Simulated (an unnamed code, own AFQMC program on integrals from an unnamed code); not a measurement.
# CH₃ (doublet): quantum Monte Carlo beside coupled cluster as a free ligand, def2-TZVP, part 2 of 2

unnamed code, Gaussian basis, and an in-house AFQMC program on its integrals; all values are calculated; def2-TZVP, frozen cores.

**9. CCSDT(Q) on UHF**

The input, in.yaml:

```yaml
crystal:
  periodic: [false, false, false]
  atoms:
    - {symbol: C, position_ang: [0.585434, -1.040298, 1.172980]}
    - {symbol: H, position_ang: [-0.501818, -1.072152, 1.100848]}
    - {symbol: H, position_ang: [1.180926, -1.873042, 0.798532]}
    - {symbol: H, position_ang: [1.076858, -0.176207, 1.620341]}
basis:
  gaussian: {orbitals: def2-TZVP}
magnetization: {spin_polarized: true, initial_magnetization: 1}
correlation: {method: ccsdt_q, electrons: outside_noble_gas}
```

Command:

```console
$ dft run in.yaml --threads 1 --pin off --events-out ev --progress --plain --max-ram 24576MiB --backend cuda --devices 0, --max-vram 18GiB
```

Output, cut to the lines that bear on the results:

```text
Functional definition: HF
  name "HF"
  cite "Fock, Z. Phys. 61, 126 (1930) doi:10.1007/BF01340294"
  parent pbe
[...]
674 factors; integrals over basis functions are off by at most 1.6e-7 eV
[...]
mean field -1076.94798626 eV, -39.5771085133 hartree, gradient 1.4e-6 eV, S^2 0.762226; 0 other end points of the search recorded, 0 dependent functions left out
1 core orbitals not correlated: weight in the atoms' cores, before any rotation towards them, 1.000 or more for the frozen orbitals, at most 0.000 for the correlated occupied ones
reference -1076.94798626 eV, -39.5771085133 hartree; 4, 3 occupied and 44, 45 virtual orbitals, 674 factors
second order -4.08562377 eV of doubles, -0.00000000 eV of singles
cycle   1  -4.52424031 eV  change   -4.4e-1 eV  update   4.8e-2
[...]
cycle  12  -4.81375297 eV  change   -3.7e-8 eV  update   5.1e-7
perturbative correction -0.00281868 eV, -0.0001035846 hartree
Total energy: -1081.76455790 eV, -39.7541142566 hartree
```

Wall time 22 s (1 × H100 (card shared with other runs) with 1 thread, shared host).

From the report: ⟨S²⟩ of the determinant 0.762 (pure doublet: 0.75); correlation -4.8166 eV; T1 0.009; largest double amplitude 0.04.

**10. Phaseless AFQMC, CISD trial on UHF**

It reads the integrals that the CCSD(T) run on this determinant wrote.

Command:

```console
$ afqmc ham --method phaseless --trial cisd --walkers 4000 --populations 20 --least-time 60 --time-step 0.005 --steps-per-block 50 --equilibration-blocks 28 --max-blocks 4000 --target-error 0.0001 --factor-cut 1e-05 --start spin_pure --seed 7509 --release-times 0.24,0.5,1,1.5 --release-step 0.02 --release-every 3 --taylor-order 6
```

Output:

```text
orbitals 48  electrons 4 3  factors 346 of 349
reference energy -39.57710852 Eh
CCSD correlation -0.17204063 Eh in 9 cycles, weight of the determinant in the CISD state 0.9363
energy of the start -39.748914 Eh
 block  time / (1/Eh)  mean weight  energy / Eh
     1     0.250  1.0001  -39.748838
     2     0.500  0.9998  -39.750396
     3     0.750  0.9999  -39.751736
     4     1.000  0.9998  -39.752626
     5     1.250  0.9998  -39.752912
     6     1.500  0.9999  -39.753477
     7     1.750  1.0001  -39.753911
     8     2.000  0.9999  -39.754601
     9     2.250  1.0000  -39.754161
    10     2.500  1.0001  -39.754172
    11     2.750  1.0000  -39.754311
    12     3.000  1.0001  -39.754007
    13     3.250  1.0000  -39.753797
    14     3.500  1.0001  -39.753564
    15     3.750  0.9997  -39.754036
    16     4.000  1.0000  -39.754627
    17     4.250  0.9998  -39.754021
    18     4.500  1.0003  -39.753536
    19     4.750  0.9996  -39.754044
    20     5.000  1.0001  -39.753929
    21     5.250  1.0003  -39.753882
    22     5.500  0.9999  -39.754084
    23     5.750  1.0004  -39.753987
    24     6.000  0.9999  -39.754098
    25     6.250  1.0000  -39.753803
    26     6.500  0.9999  -39.753643
    27     6.750  1.0002  -39.753753
    28     7.000  1.0001  -39.753981
    29     7.250  1.0000  -39.754222
    30     7.500  0.9999  -39.754043
    31     7.750  1.0001  -39.754390
    32     8.000  0.9998  -39.754289
    33     8.250  1.0000  -39.753757
    34     8.500  0.9996  -39.754113
    35     8.750  1.0000  -39.753778
    36     9.000  1.0002  -39.753983
    37     9.250  1.0003  -39.754396
    38     9.500  1.0001  -39.754114
    39     9.750  1.0002  -39.754139
    40    10.000  1.0003  -39.754145
    41    10.250  1.0004  -39.754072
    42    10.500  0.9998  -39.753851
    43    10.750  1.0000  -39.754402
    44    11.000  1.0002  -39.753960
    45    11.250  1.0002  -39.753940
    46    11.500  1.0000  -39.754200
    47    11.750  1.0000  -39.754502
    48    12.000  0.9997  -39.754386
    49    12.250  0.9999  -39.754789
    50    12.500  0.9999  -39.753986
    51    12.750  1.0003  -39.754139
    52    13.000  1.0001  -39.754235
    53    13.250  0.9999  -39.754186
    54    13.500  0.9997  -39.754050
    55    13.750  1.0000  -39.753643
    56    14.000  1.0000  -39.754482
    57    14.250  1.0002  -39.754183
    58    14.500  1.0001  -39.754049
    59    14.750  1.0000  -39.754248
    60    15.000  1.0001  -39.754138
    61    15.250  0.9999  -39.754431
    62    15.500  1.0001  -39.754000
    63    15.750  0.9998  -39.753973
    64    16.000  1.0000  -39.753904
    65    16.250  1.0000  -39.753858
    66    16.500  0.9999  -39.754070
    67    16.750  0.9998  -39.753769
    68    17.000  1.0001  -39.754248
    69    17.250  0.9998  -39.754030
    70    17.500  1.0001  -39.753698
    71    17.750  1.0000  -39.753773
    72    18.000  0.9998  -39.754044
    73    18.250  0.9999  -39.754326
    74    18.500  1.0001  -39.754218
    75    18.750  0.9999  -39.754210
    76    19.000  1.0000  -39.754107
    77    19.250  1.0001  -39.754133
    78    19.500  1.0000  -39.753774
error from the spread of 20 populations
released: time / (1/Eh)  energy / Eh  error  mean overlap
  0.24  -39.754219  0.000056  0.9955
  0.50  -39.754179  0.000051  0.9980
  1.00  -39.754101  0.000042  0.9973
  1.50  -39.754107  0.000055  0.9948
energy -39.754108 +/- 0.000069 Eh
```

Energy -1081.7644 ± 0.0019 eV. Caveats: constraint bias not in the error.

**11. Phaseless AFQMC, single-determinant trial on UHF**

It reads the integrals that the CCSD(T) run on this determinant wrote.

Command:

```console
$ afqmc ham --method phaseless --trial hf --walkers 4000 --populations 20 --least-time 40 --time-step 0.005 --steps-per-block 20 --equilibration-blocks 112 --max-blocks 4000 --target-error 0.00048 --factor-cut 1e-05 --start spin_pure --seed 9973 --taylor-order 6
```

Output:

```text
orbitals 48  electrons 4 3  factors 346 of 349
reference energy -39.57710852 Eh
CCSD correlation -0.17204063 Eh in 9 cycles, weight of the determinant in the CISD state 0.9363
energy of the start -39.577435 Eh
 block  time / (1/Eh)  mean weight  energy / Eh
     1     0.100  1.0010  -39.625155
     2     0.200  1.0012  -39.657111
     3     0.300  1.0012  -39.680501
     4     0.400  1.0013  -39.697718
     5     0.500  1.0008  -39.709213
     6     0.600  1.0005  -39.717584
     7     0.700  1.0006  -39.722940
     8     0.800  1.0004  -39.728645
     9     0.900  1.0004  -39.734551
    10     1.000  1.0005  -39.737520
    15     1.500  1.0000  -39.746760
    22     2.200  1.0001  -39.755803
    29     2.900  1.0000  -39.753647
    36     3.600  0.9998  -39.753776
    43     4.300  0.9998  -39.754511
    50     5.000  1.0001  -39.754279
    57     5.700  1.0000  -39.752589
    64     6.400  0.9999  -39.752270
    71     7.100  1.0003  -39.756231
    78     7.800  1.0004  -39.753731
    85     8.500  1.0000  -39.751931
    92     9.200  0.9997  -39.754347
    99     9.900  0.9997  -39.757385
   106    10.600  1.0002  -39.756163
   113    11.300  0.9999  -39.755525
   120    12.000  0.9999  -39.753552
   127    12.700  1.0001  -39.755153
   134    13.400  1.0004  -39.755311
   141    14.100  0.9998  -39.757383
   148    14.800  1.0002  -39.751084
   155    15.500  0.9997  -39.754551
   162    16.200  1.0003  -39.754031
   169    16.900  1.0000  -39.754482
   176    17.600  0.9998  -39.754937
   183    18.300  1.0001  -39.755547
   190    19.000  0.9999  -39.749709
   197    19.700  1.0001  -39.755098
   204    20.400  1.0001  -39.753714
   211    21.100  0.9999  -39.752145
   218    21.800  1.0002  -39.751913
   225    22.500  0.9998  -39.749982
   232    23.200  1.0002  -39.750596
   239    23.900  1.0000  -39.755613
   246    24.600  0.9996  -39.751397
   253    25.300  0.9997  -39.754410
   260    26.000  1.0000  -39.755089
   267    26.700  1.0003  -39.751747
   274    27.400  1.0001  -39.751208
   281    28.100  1.0000  -39.755964
   288    28.800  0.9998  -39.755172
   295    29.500  1.0000  -39.753010
error from the spread of 20 populations
energy -39.753874 +/- 0.000521 Eh
```

Energy -1081.7580 ± 0.0142 eV. Caveats: constraint bias not in the error.

**12. Free-projection AFQMC, CISD trial on UHF**

It reads the integrals that the CCSD(T) run on this determinant wrote.

Command:

```console
$ afqmc ham --method free --trial cisd --walkers 4000 --time-step 0.03 --max-blocks 4000 --target-error 0.00019 --factor-cut 1e-05 --seed 7389 --times 0,0.3,0.6,1.2,1.8,2.4,3.6,4.8,6 --taylor-order 8
```

Output:

```text
orbitals 48  electrons 4 3  factors 346 of 349
reference energy -39.57710852 Eh
CCSD correlation -0.17204063 Eh in 9 cycles, weight of the determinant in the CISD state 0.9363
repeat  energy at the last time / Eh  error
    10  -39.754179  0.000167
    20  -39.754165  0.000104
time / (1/Eh)  energy / Eh  error  mean overlap
  0.00  -39.749119  0.000011  1.0679
  0.30  -39.752699  0.000020  1.0652
  0.60  -39.753581  0.000026  1.0646
  1.20  -39.753968  0.000040  1.0655
  1.80  -39.754117  0.000041  1.0649
  2.40  -39.754188  0.000041  1.0627
  3.60  -39.754156  0.000060  1.0588
  4.80  -39.754303  0.000096  1.0492
  6.00  -39.754141  0.000097  1.0456
energy -39.754141 +/- 0.000097 Eh
```

Energy -1081.7653 ± 0.0026 eV. Caveats: remainder of the start not in the error.

**13. All levels side by side**

On the UHF determinant, counted from CCSDT(Q) (a yardstick, not exact):

```
                                                              level  energy (eV)  from CCSDT(Q) (kcal/mol)  statistical error (kcal/mol)
                                                                 HF   -1076.9480                   +111.07                                    
                                                                MP2   -1081.0336                    +16.86                                    
                                                               CCSD   -1081.6295                     +3.12                                    
                                                            CCSD(T)   -1081.7482                     +0.38                                    
                                                           CCSDT(Q)   -1081.7646                      0.00                                    
              Phaseless AFQMC, CISD trial, step 0.005, 4000 walkers   -1081.7644                      0.00                          0.04
Phaseless AFQMC, single-determinant trial, step 0.005, 4000 walkers   -1081.7580                     +0.15                          0.33
         Free-projection AFQMC, CISD trial, step 0.03, 4000 walkers   -1081.7653                     -0.02                          0.06
```

The functionals' totals stand on their own zeros and serve differences with other points: PBE -1082.689 eV; r2SCAN -1083.766 eV; PBE0 -1082.981 eV; B3LYP -1084.605 eV; wB97M-V -1083.483 eV; B2PLYP -1083.233 eV.

**14. Results**

The summary covers parts 1 to 2.

```
                                                      quantity                  value
                                  CCSD(T) on UHF from CCSDT(Q)         +0.38 kcal/mol
              Phaseless AFQMC, CISD trial on UHF from CCSDT(Q)   0.00 ± 0.04 kcal/mol
Phaseless AFQMC, single-determinant trial on UHF from CCSDT(Q)  +0.15 ± 0.33 kcal/mol
        Free-projection AFQMC, CISD trial on UHF from CCSDT(Q)  -0.02 ± 0.06 kcal/mol
```

What this shows: On UHF the phaseless walk with the CISD trial lies 0.00 kcal/mol from CCSDT(Q), within three error bars. Free projection has no constraint; at the last time it gives -0.02 ± 0.06 kcal/mol, and from a start that isn't spin pure other spins can mix in. Error bars are statistical and leave out the constraint, the time step and what remains of the start.

Hardware for the timed runs behind this: one NVIDIA H100 GPU, with one thread (processor not recorded). Some GPUs were shared, and the unnamed code was a development build.
